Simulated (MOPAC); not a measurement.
Job for MOPAC: PM7 on CHN (SMILES C#N).

```
PM7 1SCF PRECISE CHARGE=0 THREADS=1
CHN

C      0.24876285 1     0.27418838 1     3.66553101 1
N      0.32837482 1     0.35004516 1     4.80689528 1
H      0.17401066 1     0.20283997 1     2.59865424 1
```

It printed:

```
*******************************************************************************
 **                                                                           **
 **                              MOPAC v23.2.5                                **
 **                                                                           **
 *******************************************************************************
 ** MOPAC's Digital Object Identifier: https://doi.org/10.5281/zenodo.6511958 **
 **                                                                           **
 ** Please cite the open-source release paper for use of this MOPAC version:  **
 ** J. E. Moussa and J. J. P. Stewart (2026)                                  **
 ** MOPAC: An open-source semiempirical molecular orbital program             **
 ** J. Open Source Softw., 11(119), 8025, https://doi.org/10.21105/joss.08025 **
 *******************************************************************************

                              PM7 CALCULATION RESULTS

 *******************************************************************************
 *  PM7        - The PM7 Hamiltonian to be used
 *
 *
 *
 *                 CHARGE ON SYSTEM = 0
 *
 *
 *
 *  PRECISE    - TIGHTER CRITERIA TO BE USED
 *  1SCF       - DO 1 SCF AND THEN STOP
 *  THREADS=1  - MULTI-THREADING NOT USED
 *  T=         - A TIME OF 172800.0 SECONDS REQUESTED
 *  DUMP=N     - RESTART FILE WRITTEN EVERY 7200.0 SECONDS REQUESTED
 *******************************************************************************
PM7 1SCF PRECISE CHARGE=0 THREADS=1
 CHN

   ATOM   CHEMICAL          X               Y               Z
  NUMBER   SYMBOL      (ANGSTROMS)     (ANGSTROMS)     (ANGSTROMS)

     1       C          0.24876285  *   0.27418838  *   3.66553101  *
     2       N          0.32837482  *   0.35004516  *   4.80689528  *
     3       H          0.17401066  *   0.20283997  *   2.59865424  *



          CARTESIAN COORDINATES

    NO.       ATOM           X           Y           Z

     1         C          0.2488      0.2742      3.6655
     2         N          0.3284      0.3500      4.8069
     3         H          0.1740      0.2028      2.5987

 General Reference for PM7:
 "Optimization of Parameters for Semiempirical Methods VI: More Modifications to the
 NDDO Approximations and Re-optimization of Parameters", J. J. P. Stewart, J. Mol. Mod., 1:32, 19 (2013)
 https://link.springer.com/article/10.1007/s00894-012-1667-x

           Empirical Formula: C H N  =     3 atoms



      MOLECULAR POINT GROUP   :   C*v


      RHF CALCULATION, NO. OF DOUBLY OCCUPIED LEVELS = 5


 -------------------------------------------------------------------------------
 PM7 1SCF PRECISE CHARGE=0 THREADS=1
 CHN



     1SCF WAS SPECIFIED, SO BFGS WAS NOT USED
     SCF FIELD WAS ACHIEVED


                              PM7 CALCULATION
                                                       MOPAC v23.2.5 Linux




          FINAL HEAT OF FORMATION =         30.14049 KCAL/MOL =     126.10781 KJ/MOL


          COSMO AREA              =         61.04 SQUARE ANGSTROMS
          COSMO VOLUME            =         43.63 CUBIC ANGSTROMS

          IONIZATION POTENTIAL    =         13.738410 EV
          HOMO LUMO ENERGIES (EV) =        -13.738  0.984
          NO. OF FILLED LEVELS    =          5
          MOLECULAR WEIGHT        =         27.0256         POINT GROUP:  C*v

          MOLECULAR DIMENSIONS (Angstroms)

            Atom       Atom       Distance
            H     3    N     2     2.21852
            C     1    N     2     0.00029
            H     3    C     1     0.00000


          SCF CALCULATIONS        =          1





   ATOM   CHEMICAL          X               Y               Z
  NUMBER   SYMBOL      (ANGSTROMS)     (ANGSTROMS)     (ANGSTROMS)

     1       C          0.24876285  *   0.27418838  *   3.66553101  *
     2       N          0.32837482  *   0.35004516  *   4.80689528  *
     3       H          0.17401066  *   0.20283997  *   2.59865424  *

                             CARTESIAN COORDINATES

   1    C        0.248762850     0.274188380     3.665531010
   2    N        0.328374820     0.350045160     4.806895280
   3    H        0.174010660     0.202839970     2.598654240


           Empirical Formula: C H N  =     3 atoms



      MOLECULAR POINT GROUP   :   C*v


                  EIGENVALUES
 -35.41668 -20.80870 -14.09423 -14.09423 -13.73841   0.98433   0.98433   3.94725
   5.67581


              NET ATOMIC CHARGES AND DIPOLE CONTRIBUTIONS

  ATOM NO.   TYPE          CHARGE      No. of ELECS.   s-Pop       p-Pop
    1          C          -0.003948        4.0039     1.15294     2.85101
    2          N          -0.212720        5.2127     1.82556     3.38716
    3          H           0.216668        0.7833     0.78333
 DIPOLE           X         Y         Z       TOTAL
 POINT-CHG.    -0.159    -0.152    -2.276     2.287
 HYBRID        -0.037    -0.035    -0.529     0.531
 SUM           -0.196    -0.187    -2.805     2.818


          ATOMIC ORBITAL ELECTRON POPULATIONS

     Atom    s        px        py        pz
    1  C   1.15294   0.93205   0.93202   0.98694
    2  N   1.82556   1.06911   1.06903   1.24902
    3  H   0.78333

 **********************
 *                    *
 * JOB ENDED NORMALLY *
 *                    *
 **********************




 == MOPAC DONE ==
```

The run finished.

Cost: very roughly 0.020 core-seconds.
